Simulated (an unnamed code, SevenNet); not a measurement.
## Ladder of methods for the c axis length of 1T (CdI2-type) SnSe₂

Reference value: 6.14 Å (measured, temperature not stated, not corrected to a static lattice; as tabulated in Gonzalez and Oleynik (2016), arXiv:1609.04381).

```tsv
level (code)	value (Å)
SevenNet-0 (SevenNet)	7.625
LDA (unnamed code)	[?]
PBE (unnamed code)	[?]
PBEsol+SOC (unnamed code)	6.154
PBE-D3(BJ) (unnamed code)	6.008
PBE-D4 (unnamed code)	6.003
r²SCAN+SOC (unnamed code)	[?]
r²SCAN-D4 (unnamed code)	6.284
HSE06 (unnamed code)	6.898
```

Q: Some entries are withheld; supply them.

A: 
- LDA (unnamed code), value (Å): 5.893
- PBE (unnamed code), value (Å): 6.964
- r²SCAN+SOC (unnamed code), value (Å): 6.528

Differences against the reference: SevenNet-0 +24 %, LDA -4.02 %, PBE +13.4 %, PBEsol+SOC +0.23 %, PBE-D3(BJ) -2.15 %, PBE-D4 -2.23 %, r²SCAN+SOC +6.32 %, r²SCAN-D4 +2.35 %, HSE06 +12.3 %.

The reference's temperature isn't stated, so close values are not ranked against it. Off by more than 1.75 % (a bound picked here): SevenNet-0 (+24 %), LDA (-4.02 %), PBE (+13.4 %), PBE-D3(BJ) (-2.15 %), PBE-D4 (-2.23 %), r²SCAN+SOC (+6.32 %), r²SCAN-D4 (+2.35 %), HSE06 (+12.3 %). All levels kept the 1T structure. PBE, r²SCAN+SOC and HSE06 make the c axis too long mainly because they lack the dispersion that holds the layers together: adding it to PBE or r²SCAN shortens the axis strongly.

The measured value isn't corrected to a static lattice, so vibrations enter the comparison. A static lattice is as a rule a little smaller than the measured one.  SevenNet-0: the cell moved over 20 % in volume from its start. LDA, PBE, PBEsol+SOC, r²SCAN+SOC, HSE06: the cell comes from a level without a dispersion term, which matters for the spacing of layers, chains or molecules. Cutoffs and k meshes differ between the levels. The unnamed code's density-functional and Hartree–Fock values are scalar-relativistic unless marked +SOC, with PAW data made under PBE.

Machine-learned potentials (SevenNet-0) are trained on DFT data, which may include these solids.

Differences are worked out from the printed values.
